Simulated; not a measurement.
Question: Ge (diamond, Fd-3m) is relaxed with plane-wave PAW PBEsol. What lattice parameters of the conventional cell result?

Answer: a = 5.676 Å.

Question: Is it a metal or does it have a gap at this level?

Answer: No gap at this level.

Measured, for comparison: gap (eV) 0.79 [static lattice; as given in Anna Miglio, Véronique Brousseau-Couture, Emile Godbout et al., npj Computational Materials (2020), arXiv:2011.12765] against 0.00 (no spin–orbit coupling); a (Å) 5.644 [static lattice; 0 K; as given in Daniel Mejia-Rodriguez, S. B. Trickey, Physical review. B. (2018), arXiv:1807.09216] against 5.676. The calculation is for a static lattice.

Symmetry was held in the PBEsol relaxation. Scalar-relativistic: spin–orbit coupling is off unless named, which matters more the heavier the elements.

Potentials: the later of the program's two PAW sets.
